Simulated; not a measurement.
With the unnamed program at the HSE06 level (PAW), CaS in the rock salt structure (Fm-3m) relaxes to a = 5.699 Å. Ca has 6 nearest neighbours from 2.85 Å (octahedral); S has 6 nearest neighbours from 2.85 Å (octahedral).

The Kohn–Sham gap is 3.41 eV (indirect). The valence maximum lies at Γ and the conduction minimum at X (3 equivalent valleys).

An equation-of-state fit gives a bulk modulus of 60.1 GPa. Bader charges are Ca +1.53, S -1.53 e.

Measured, for comparison: gap (eV) 4.43 [temperature not stated; as given in David Waroquiers, Aurélien Lherbier, Anna Miglio et al., Physical Review B (2013), arXiv:1302.6756] against 3.41; a (Å) 5.689 [room temperature; as given in M J Lucero, T M Henderson, G E Scuseria, Journal of Physics Condensed Matter (2012), arXiv:1111.4515] against 5.699; B₀ (GPa) 64.0 [temperature not stated; as given in S. C. Rakesh Roshan, N. Yedukondalu, Rajmohan Muthaiah et al., ACS Applied Energy Materials (2021), arXiv:2110.13857] against 60.1. The calculation is for a static lattice.

Symmetry was held in the HSE06 relaxation. The hybrid was solved on a coarse mesh, the path and, where they were found, the r²SCAN edge points; its band edges are the extreme levels among these.

Potentials: the later of the program's two PAW sets.
